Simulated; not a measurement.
**B₂H (doublet): wave-function methods side by side at distance B1–H3 = 1.177 Å, 6-31G**

Aim: climb from Hartree-Fock through coupled cluster and multireference methods for B₂H (doublet) at one geometry and basis, and see what each rung misses.

Method: 6-31G, core rule «outside noble gas», up to 2 orbitals frozen; program: unnamed code, Gaussian basis.

The runs, in order: UHF; CCSD(T) on ROHF; CCSD(T) on UHF; BCCD(T) on ROHF; CISD; CCSDT(Q) on ROHF; CCSDT(Q) on UHF; CISDTQ; CCSDTQ on ROHF; CCSDTQ on UHF; CASSCF and MRCISD+Q, 3 electrons in 3 orbitals; CASSCF and NEVPT2, 3 electrons in 3 orbitals; CASSCF and MRCISD+Q, 7 electrons in 9 orbitals; CASSCF and NEVPT2, 7 electrons in 9 orbitals; Full CI.

22 further runs of the same task are left out: 1 for a known fault of the program, 14 that didn't finish, 7 set aside as unsound or not needed.

## 1. The system

The geometry derives from a PBE0/def2-TZVP stationary point (not a proven minimum). One bond is set to the value named and the two fragments are kept rigid.

3 atoms, charge 0, spin multiplicity 2.

Atoms are counted from 1 here; the program's logs count them from 0.

Bond lengths: B1–B2 1.523 Å, B1–H3 1.177 Å. Angles: B2–B1–H3 180.0°.

As a file:

```xyz
3
B2H
B     0.0000    0.0000    0.1151
B     0.0000    0.0000   -1.4076
H     0.0000    0.0000    1.2925
```

In the tables R marks a restricted open-shell determinant and U an unrestricted one; 'valence' is the active space of 7 electrons in 9 orbitals; 'pair' is the active space of 3 electrons in 3 orbitals; energies count from the table's Hartree-Fock row.

## 2. UHF

in.yaml reads:

```yaml
crystal:
  periodic: [false, false, false]
  atoms:
    - {symbol: B, position_ang: [0.000000, 0.000000, 0.115089]}
    - {symbol: B, position_ang: [0.000000, 0.000000, -1.407623]}
    - {symbol: H, position_ang: [0.000000, 0.000000, 1.292533]}
basis:
  gaussian: {orbitals: 6-31G}
magnetization: {spin_polarized: true, initial_magnetization: 1}
hamiltonian: {xc: hf}
output: {orbitals: {seedname: orbitals}}
```

The run is started by

```sh
dft run in.yaml --threads 1 --pin off --events-out ev --progress --plain --max-ram 2393MiB
```

Standard output, shortened:

```text
Functional definition: HF
  name "HF"
  cite "Fock, Z. Phys. 61, 126 (1930) doi:10.1007/BF01340294"
  parent pbe
[...]
284 factors; integrals over basis functions are off by at most 2.3e-4 eV
[...]
mean field -1353.57911357 eV, -49.7431149348 hartree, gradient 6.6e-6 eV, S^2 1.752107; 7 other end points of the search recorded, 0 dependent functions left out
reference -1353.57911357 eV, -49.7431149348 hartree; 6, 5 occupied and 14, 15 virtual orbitals, 284 factors
Total energy: -1353.57911357 eV, -49.7431149348 hartree
```

Run time: 0.24 s. Hardware: 1 thread of Arm Neoverse V1, shared host.

From the report: ⟨S²⟩ of the determinant 1.752 (pure doublet: 0.75). The determinant is far from a pure spin state, so its energy mixes those of several spin states (harmless only where they are near-degenerate, as at dissociation).

## 3. CCSD(T) on ROHF

Edit in.yaml of step 2 so:

```diff
@@ -8,4 +8,4 @@
   gaussian: {orbitals: 6-31G}
-magnetization: {spin_polarized: true, initial_magnetization: 1}
-hamiltonian: {xc: hf}
-output: {orbitals: {seedname: orbitals}}
+magnetization: {spin_polarized: false, initial_magnetization: 1}
+correlation: {method: ccsd_t, electrons: outside_noble_gas}
+output: {forces: true}
```

Same command.

Standard output, shortened:

```text
Functional definition: HF
  name "HF"
  cite "Fock, Z. Phys. 61, 126 (1930) doi:10.1007/BF01340294"
  parent pbe
[...]
284 factors; integrals over basis functions are off by at most 2.3e-4 eV
[...]
mean field -1352.57990609 eV, -49.7063947371 hartree, gradient 1.9e-6 eV, S^2 0.750000; 7 other end points of the search recorded, 0 dependent functions left out
[...]
perturbative correction -0.08662485 eV, -0.0031834045 hartree
[...]
Total energy: -1355.53721487 eV, -49.8150738302 hartree
Atom 0 at     0.000000     0.000000     0.115089 Å, force     0.000000    -0.000000     1.395597 eV/Å
Atom 1 at     0.000000     0.000000    -1.407623 Å, force     0.000000    -0.000000    -1.688791 eV/Å
Atom 2 at     0.000000     0.000000     1.292533 Å, force    -0.000000     0.000000     0.293194 eV/Å
Dipole moment:    -0.000000    -0.000000     0.064803 e Å
```

Wall time 1.1 s (1 thread of Arm Neoverse V1, shared host).

From the report: correlation -2.9573 eV; T1 0.029; largest double amplitude 0.17.

## 4. CCSD(T) on UHF

Edit in.yaml of step 3 so:

```diff
@@ -8,3 +8,3 @@
   gaussian: {orbitals: 6-31G}
-magnetization: {spin_polarized: false, initial_magnetization: 1}
+magnetization: {spin_polarized: true, initial_magnetization: 1}
 correlation: {method: ccsd_t, electrons: outside_noble_gas}
```

Launched as before.

Standard output, shortened:

```text
Functional definition: HF
  name "HF"
  cite "Fock, Z. Phys. 61, 126 (1930) doi:10.1007/BF01340294"
  parent pbe
[...]
284 factors; integrals over basis functions are off by at most 2.3e-4 eV
[...]
mean field -1353.57911357 eV, -49.7431149348 hartree, gradient 1.8e-6 eV, S^2 1.752107; 19 other end points of the search recorded, 0 dependent functions left out
determinant -1353.57911357 eV, -49.7431149348 hartree, with singles and doubles -1356.12499682 eV, -49.8366744186 hartree
[...]
WARN: the results are in doubt because among natural orbitals full CI differs from the method by +1.162 eV
[...]
Total energy: -1356.65806133 eV, -49.8562641779 hartree
Atom 0 at     0.000000     0.000000     0.115089 Å, force    -0.000000     0.000000     0.268895 eV/Å
Atom 1 at     0.000000     0.000000    -1.407623 Å, force     0.000000    -0.000000    -0.591539 eV/Å
Atom 2 at     0.000000     0.000000     1.292533 Å, force    -0.000000     0.000000     0.322643 eV/Å
Dipole moment:     0.000000     0.000000     0.128022 e Å
In doubt: among natural orbitals full CI differs from the method by +1.162 eV
```

Wall time 2 s (1 thread of Arm Neoverse V1, shared host).

From the report: ⟨S²⟩ of the determinant 1.752 (pure doublet: 0.75); correlation -3.0789 eV; T1 0.048; largest double amplitude 0.46. The determinant is far from a pure spin state, so its energy mixes those of several spin states (harmless only where they are near-degenerate, as at dissociation). Mind the lines of doubt at the end of the log.

## 5. BCCD(T) on ROHF

Edit in.yaml of step 4 so:

```diff
@@ -8,4 +8,3 @@
   gaussian: {orbitals: 6-31G}
-magnetization: {spin_polarized: true, initial_magnetization: 1}
-correlation: {method: ccsd_t, electrons: outside_noble_gas}
-output: {forces: true}
+magnetization: {spin_polarized: false, initial_magnetization: 1}
+correlation: {method: bccd_t, electrons: outside_noble_gas}
```

Launched as before.

Standard output, shortened:

```text
Functional definition: HF
  name "HF"
  cite "Fock, Z. Phys. 61, 126 (1930) doi:10.1007/BF01340294"
  parent pbe
[...]
284 factors; integrals over basis functions are off by at most 2.3e-4 eV
[...]
mean field -1352.57990609 eV, -49.7063947371 hartree, gradient 1.9e-6 eV, S^2 0.750000; 7 other end points of the search recorded, 0 dependent functions left out
[...]
reference -1352.57990609 eV, -49.7063947371 hartree; 4, 3 occupied and 14, 15 virtual orbitals, 284 factors
second order -2.06048357 eV of doubles, -0.02672959 eV of singles
cycle   1  -2.86384714 eV  change   -8.2e-4 eV  update   7.2e-3
[...]
cycle  13  -2.86751597 eV  change   -7.4e-6 eV  update   7.2e-6
perturbative correction -0.08816264 eV, -0.0032399171 hartree
Total energy: -1355.53558469 eV, -49.8150139223 hartree
```

It took 1.1 s on 1 thread of Arm Neoverse V1, shared host.

From the report: correlation -2.9557 eV; largest double amplitude 0.16.

## 6. CISD

Edit in.yaml of step 5 so:

```diff
@@ -9,2 +9,2 @@
 magnetization: {spin_polarized: false, initial_magnetization: 1}
-correlation: {method: bccd_t, electrons: outside_noble_gas}
+correlation: {active_space: {ras: {orbitals: [3, 1, 14], electrons: 7, max_holes: 2, max_particles: 2}, fixed_orbitals: true}}
```

Launched as before.

Standard output, shortened:

```text
Functional definition: HF
  name "HF"
  cite "Fock, Z. Phys. 61, 126 (1930) doi:10.1007/BF01340294"
  parent pbe
[...]
284 factors; integrals over basis functions are off by at most 2.3e-4 eV
[...]
mean field -1352.57990609 eV, -49.7063947371 hartree, gradient 1.9e-6 eV, S^2 0.750000; 7 other end points of the search recorded, 0 dependent functions left out
reference -1352.57990609 eV, -49.7063947371 hartree; 6, 5 occupied and 14, 15 virtual orbitals, 284 factors
state -1355.30523318 eV, -49.8065486605 hartree
Total energy: -1355.30523318 eV, -49.8065486605 hartree
```

It took 0.6 s on 1 thread of Arm Neoverse V1, shared host.

From the report: 1,466 determinants.

## 7. CCSDT(Q) on ROHF

Edit in.yaml of step 6 so:

```diff
@@ -9,2 +9,2 @@
 magnetization: {spin_polarized: false, initial_magnetization: 1}
-correlation: {active_space: {ras: {orbitals: [3, 1, 14], electrons: 7, max_holes: 2, max_particles: 2}, fixed_orbitals: true}}
+correlation: {method: ccsdt_q, electrons: outside_noble_gas}
```

Launched as before.

Standard output, shortened:

```text
Functional definition: HF
  name "HF"
  cite "Fock, Z. Phys. 61, 126 (1930) doi:10.1007/BF01340294"
  parent pbe
[...]
436 factors; integrals over basis functions are off by at most 1.5e-7 eV
[...]
mean field -1352.57991334 eV, -49.7063950037 hartree, gradient 2.0e-6 eV, S^2 0.750000; 7 other end points of the search recorded, 0 dependent functions left out
[...]
determinant -1352.57991334 eV, -49.7063950037 hartree, with singles and doubles -1355.44294521 eV, -49.8116094844 hartree
[...]
reference -1352.57991334 eV, -49.7063950037 hartree; 4, 3 occupied and 14, 15 virtual orbitals, 436 factors
second order -2.06050373 eV of doubles, -0.02672981 eV of singles
cycle   1  -2.54437236 eV  change   -4.6e-1 eV  update   7.6e-2
[...]
cycle  27  -3.05948753 eV  change    3.5e-7 eV  update   2.2e-7
perturbative correction -0.03448918 eV, -0.0012674540 hartree
WARN: these amplitudes may be one of several solutions (largest doubles amplitude 0.83, level shift 0.00 eV)
Total energy: -1355.67389005 eV, -49.8200965506 hartree
```

Run time: 3.5 s. Hardware: 1 thread of Arm Neoverse V1, shared host.

From the report: correlation -3.0940 eV; T1 0.027; largest double amplitude 0.83. The report flags that the cluster equations may have other roots.

## 8. CCSDT(Q) on UHF

Edit in.yaml of step 7 so:

```diff
@@ -8,3 +8,3 @@
   gaussian: {orbitals: 6-31G}
-magnetization: {spin_polarized: false, initial_magnetization: 1}
+magnetization: {spin_polarized: true, initial_magnetization: 1}
 correlation: {method: ccsdt_q, electrons: outside_noble_gas}
```

Launched as before.

Standard output, shortened:

```text
Functional definition: HF
  name "HF"
  cite "Fock, Z. Phys. 61, 126 (1930) doi:10.1007/BF01340294"
  parent pbe
[...]
436 factors; integrals over basis functions are off by at most 1.5e-7 eV
[...]
mean field -1353.57913614 eV, -49.7431157644 hartree, gradient 2.4e-6 eV, S^2 1.752107; 19 other end points of the search recorded, 0 dependent functions left out
determinant -1353.57913614 eV, -49.7431157644 hartree, with singles and doubles -1356.12502746 eV, -49.8366755446 hartree
[...]
second order -1.71075200 eV of doubles, -0.00000000 eV of singles
cycle   1  -2.10416910 eV  change   -3.9e-1 eV  update   7.0e-2
[...]
perturbative correction -0.02957005 eV, -0.0010866793 hartree
the amplitudes ended above the screening CCSD energy; trying again from the screening CCSD amplitudes
[...]
cycle  26  -3.31255961 eV  change   -5.8e-8 eV  update   6.0e-7
WARN: the amplitudes ended 0.668 eV above the screening CCSD of this reference; a lower solution may exist
WARN: these amplitudes may be one of several solutions (largest doubles amplitude 0.92, level shift 0.00 eV)
Total energy: -1355.67618260 eV, -49.8201808001 hartree
```

It took 8.5 s on 1 thread of Arm Neoverse V1, shared host.

From the report: ⟨S²⟩ of the determinant 1.752 (pure doublet: 0.75); correlation -2.0970 eV; T1 0.035; largest double amplitude 0.92. The determinant is far from a pure spin state, so its energy mixes those of several spin states (harmless only where they are near-degenerate, as at dissociation). The report flags that the cluster equations may have other roots.

## 9. CISDTQ

Edit in.yaml of step 8 so:

```diff
@@ -8,3 +8,3 @@
   gaussian: {orbitals: 6-31G}
-magnetization: {spin_polarized: true, initial_magnetization: 1}
-correlation: {method: ccsdt_q, electrons: outside_noble_gas}
+magnetization: {spin_polarized: false, initial_magnetization: 1}
+correlation: {active_space: {ras: {orbitals: [3, 1, 14], electrons: 7, max_holes: 4, max_particles: 4}, fixed_orbitals: true}}
```

The command is unchanged.

Standard output, shortened:

```text
Functional definition: HF
  name "HF"
  cite "Fock, Z. Phys. 61, 126 (1930) doi:10.1007/BF01340294"
  parent pbe
[...]
284 factors; integrals over basis functions are off by at most 2.3e-4 eV
[...]
mean field -1352.57990609 eV, -49.7063947371 hartree, gradient 1.9e-6 eV, S^2 0.750000; 7 other end points of the search recorded, 0 dependent functions left out
reference -1352.57990609 eV, -49.7063947371 hartree; 6, 5 occupied and 14, 15 virtual orbitals, 284 factors
state -1355.64900612 eV, -49.8191820829 hartree
Total energy: -1355.64900612 eV, -49.8191820829 hartree
```

It took 2.7 s on 1 thread of Arm Neoverse V1, shared host.

From the report: 97,335 determinants.

## 10. CCSDTQ on ROHF

Edit in.yaml of step 9 so:

```diff
@@ -9,2 +9,2 @@
 magnetization: {spin_polarized: false, initial_magnetization: 1}
-correlation: {active_space: {ras: {orbitals: [3, 1, 14], electrons: 7, max_holes: 4, max_particles: 4}, fixed_orbitals: true}}
+correlation: {method: ccsdtq, electrons: outside_noble_gas}
```

Launched as before.

Standard output, shortened:

```text
Functional definition: HF
  name "HF"
  cite "Fock, Z. Phys. 61, 126 (1930) doi:10.1007/BF01340294"
  parent pbe
[...]
436 factors; integrals over basis functions are off by at most 1.5e-7 eV
[...]
mean field -1352.57991334 eV, -49.7063950037 hartree, gradient 2.0e-6 eV, S^2 0.750000; 7 other end points of the search recorded, 0 dependent functions left out
[...]
determinant -1352.57991334 eV, -49.7063950037 hartree, with singles and doubles -1355.44294521 eV, -49.8116094844 hartree
[...]
reference -1352.57991334 eV, -49.7063950037 hartree; 4, 3 occupied and 14, 15 virtual orbitals, 436 factors
second order -2.06050373 eV of doubles, -0.02672981 eV of singles
cycle   1  -2.54437236 eV  change   -4.6e-1 eV  update   7.6e-2
[...]
cycle  32  -3.09069416 eV  change   -5.5e-7 eV  update   6.6e-7
WARN: these amplitudes may be one of several solutions (largest doubles amplitude 0.98, level shift 0.00 eV)
Total energy: -1355.67060750 eV, -49.8199759190 hartree
```

It took 24 s on 1 thread of Arm Neoverse V1, shared host.

From the report: correlation -3.0907 eV; T1 0.027; largest double amplitude 0.98. The report flags that the cluster equations may have other roots.

(Part 1 of 2 ends here.)
